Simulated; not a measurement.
# C3H8O (1-propanol): wB97X/cc-pVDZ

What is the energy change on altering one bond length of C3H8O (1-propanol) at wB97X/cc-pVDZ? 

Program for the calculation: unnamed code.

57 further runs of the same task are left out: 57 set aside as unsound or not needed.

**Experimental background.**

The rotational constants of the Aa conformer, in which both the CCCO chain and the hydroxyl group are anti, are $A = 26401.4765 \pm 0.0025$ MHz, $B = 3802.15318 \pm 0.00036$ MHz and $C = 3549.45833 \pm 0.00049$ MHz in the ground state, from a fit of rotational spectra with Watson's A-reduced Hamiltonian in representation I$^r$ [1]. They include zero-point vibrational averaging, which typically puts such constants below those of the equilibrium structure by roughly 1 %, far more than the fitted uncertainties.

The dipole moment of the same conformer was measured through the Stark effect in a supersonic expansion, with a cavity Fourier transform microwave spectrometer; the components are $|\mu_a| = 0.3589 \pm 0.0007$ D and $|\mu_b| = 1.2820 \pm 0.0013$ D, with $\mu_c$ zero, and the total is $1.3312 \pm 0.0013$ D [1]. For the Ga conformer, with a gauche chain, a total of $1.4145 \pm 0.0017$ D is quoted from earlier Stark work [1]. The difference of 0.083 D is one between conformers, so each total needs a calculation at its own geometry.

Sources

[1] "Electric Dipole Moments from Stark Effect in Supersonic Expansion: n-Propanol, n-Butanol, and n-Butyl Cyanide" (2023, doi:10.3390/molecules28041692)

This is context; the session makes no direct comparison.

### Step 1. Starting point

The species is C3H8O (12 atoms), meant as a singlet with charge 0. SMILES: `CCCO`. Geometry: relaxed at PBE0-D4/def2-TZVP. This is one conformer, not always the lowest.

Bond lengths: C1–C2 1.519 Å, C2–C3 1.516 Å, C3–O4 1.412 Å, C1–H5 1.094 Å, C1–H6 1.092 Å, C1–H7 1.093 Å, C2–H8 1.097 Å, C2–H9 1.094 Å, C3–H10 1.101 Å, C3–H11 1.094 Å, O4–H12 0.961 Å. Some angles: C1–C2–C3 112.3°, C2–C3–O4 113.3°, C1–C2–H8 109.7°, C1–C2–H9 110.5°, C3–C2–H8 109.0°, C3–C2–H9 108.6°, C2–C1–H5 111.3°, C2–C1–H6 111.4°, C2–C1–H7 111.1°, C2–C3–H10 109.8°.

### Step 2. A single-point energy at wB97X/cc-pVDZ

Input file in.yaml:

```yaml
basis:
  gaussian:
    orbitals: cc-pVDZ
crystal:
  periodic: [false, false, false]
  atoms:
    - {symbol: C, position_ang: [-0.969100, 1.139200, -0.250500]}
    - {symbol: C, position_ang: [-0.161900, 0.113800, 0.526800]}
    - {symbol: C, position_ang: [0.802100, -0.651000, -0.358500]}
    - {symbol: O, position_ang: [1.602700, -1.571400, 0.351900]}
    - {symbol: H, position_ang: [-1.556100, 0.666100, -1.042600]}
    - {symbol: H, position_ang: [-1.662800, 1.676100, 0.399200]}
    - {symbol: H, position_ang: [-0.316500, 1.879500, -0.721400]}
    - {symbol: H, position_ang: [-0.839700, -0.597900, 1.015100]}
    - {symbol: H, position_ang: [0.408200, 0.599300, 1.325000]}
    - {symbol: H, position_ang: [0.247500, -1.152600, -1.166000]}
    - {symbol: H, position_ang: [1.500700, 0.042600, -0.835000]}
    - {symbol: H, position_ang: [1.022000, -2.198800, 0.790000]}
hamiltonian:
  xc: {name: wB97X}
accuracy: high
output: {orbitals: {seedname: orbitals}}
```

Run with:

```sh
$ dft run in.yaml --threads 1 --pin off --max-ram 3480MiB --events-out events.jsonl --progress --plain --runs-dir runs
```

The log of the run:

```text
Warning: RAYON_NUM_THREADS=1 ignored (pool sized by the plan → 1); use --threads N
Functional definition: wB97X
  name "wB97X"
  parameter omega = 0.3/bohr
  parameter cx = 0.157706
  parameter cx1 = 0.726479
  parameter cx2 = 1.04760
  parameter cx3 = -5.70635
  parameter cx4 = 13.2794
  parameter css1 = -4.33879
  parameter css2 = 18.2308
  parameter css3 = -31.7430
  parameter css4 = 17.2901
  parameter cos1 = 2.37031
  parameter cos2 = -11.3995
  parameter cos3 = 6.58405
  parameter cos4 = -3.78132
  exchange = spin_sum(e_x_unif_sr(omega)*poly(b97_u_x, 1 - cx, cx1, cx2, cx3, cx4)) + cx*exact_x_sr(omega)
      + exact_x_lr(omega)
  correlation = spin_sum(e_c_pw_same_spin*poly(b97_u_same, 1, css1, css2, css3, css4))
      + integral(e_c_pw_opposite_spin*poly(b97_u_opposite, 1, cos1, cos2, cos3, cos4))
2363 factors; integrals over basis functions are off by at most 3.4e-9 eV
390 factors; integrals over basis functions are off by at most 2.4e-9 eV
mean field evaluation 1: about -5283.6706 eV, gradient 4.1e1 eV
mean field evaluation 2: about -5285.1740 eV, gradient 3.4e1 eV
mean field evaluation 4: about -5287.2062 eV, gradient 1.5e0 eV
mean field evaluation 8: about -5287.3864 eV, gradient 8.5e-2 eV
mean field evaluation 16: about -5287.3864 eV, gradient 2.7e-5 eV
mean field -5287.38643186 eV, -194.3078674515 hartree, gradient 3.4e-8 eV, S^2 0.000000; 0 other end points of the search recorded, 0 dependent functions left out
reference -5287.38642894 eV, -194.3078673444 hartree; 17, 17 occupied and 79, 79 virtual orbitals, 2363 factors
Total energy: -5287.38642894 eV, -194.3078673444 hartree
```

Run time: 29 s. Hardware: 1 thread of Arm Neoverse V1, shared host; peak memory 0.55 GiB.

### Step 3. The distorted shape at the same level

Input file molecule.yaml:

```yaml
basis:
  gaussian:
    orbitals: cc-pVDZ
crystal:
  periodic: [false, false, false]
  atoms:
    - symbol: C
      position_ang: [-0.504541, 1.641119, -0.600980]
    - symbol: C
      position_ang: [0.302659, 0.615719, 0.176320]
    - symbol: C
      position_ang: [1.266659, -0.149081, -0.708980]
    - symbol: O
      position_ang: [2.067259, -1.069481, 0.001420]
    - symbol: H
      position_ang: [-1.091541, 1.168019, -1.393080]
    - symbol: H
      position_ang: [-1.198241, 2.178019, 0.048720]
    - symbol: H
      position_ang: [0.148059, 2.381419, -1.071880]
    - symbol: H
      position_ang: [-0.375141, -0.095981, 0.664620]
    - symbol: H
      position_ang: [0.872759, 1.101219, 0.974520]
    - symbol: H
      position_ang: [0.712059, -0.650681, -1.516480]
    - symbol: H
      position_ang: [1.965259, 0.544519, -1.185480]
    - symbol: H
      position_ang: [1.022000, -2.198800, 0.790000]
hamiltonian:
  xc: {name: wB97X}
accuracy: high
output:
  orbitals: {seedname: orbitals}
```

Run with:

```sh
$ dft run molecule.yaml --threads 1 --pin off --max-ram 3480MiB --events-out events.jsonl --progress --plain --runs-dir runs
```

The log of the run, cut to the lines that bear on the results:

```text
Warning: RAYON_NUM_THREADS=1 ignored (pool sized by the plan → 1); use --threads N
[... 2 set-up lines as earlier in the session ...]
[...]
      + exact_x_lr(omega)
[...]
      + integral(e_c_pw_opposite_spin*poly(b97_u_opposite, 1, cos1, cos2, cos3, cos4))
2372 factors; integrals over basis functions are off by at most 3.6e-9 eV
398 factors; integrals over basis functions are off by at most 2.4e-9 eV
[...]
mean field -5283.49111259 eV, -194.1647171087 hartree, gradient 4.4e-8 eV, S^2 0.000000; 0 other end points of the search recorded, 0 dependent functions left out
reference -5283.49110957 eV, -194.1647169979 hartree; 17, 17 occupied and 79, 79 virtual orbitals, 2372 factors
Total energy: -5283.49110957 eV, -194.1647169979 hartree
```

It took 33 s on 1 thread of Arm Neoverse V1, shared host; peak memory 0.55 GiB.

### Step 4. What came out

Level: wB97X/cc-pVDZ.

| quantity | value |
| --- | --- |
| first shape: total energy | -194.30787 Eh |
| first shape: HOMO energy | -9.95 eV |
| first shape: LUMO energy | 4.05 eV |
| first shape: HOMO–LUMO gap | 14.00 eV |
| distorted shape: total energy | -194.16472 Eh |
| distorted shape: HOMO energy | -9.82 eV |
| distorted shape: LUMO energy | -0.78 eV |
| distorted shape: HOMO–LUMO gap | 9.03 eV |
| energy change with the O4–H12 bond stretched from 0.961 to 1.729 Å | 3.895 eV |

In words: With the O4–H12 bond stretched from 0.961 to 1.729 Å the energy rises by 3.90 eV (376 kJ/mol). The first shape isn't relaxed at this level, so the change isn't measured from a minimum. A restricted reference can't describe the breaking bond well at this length.
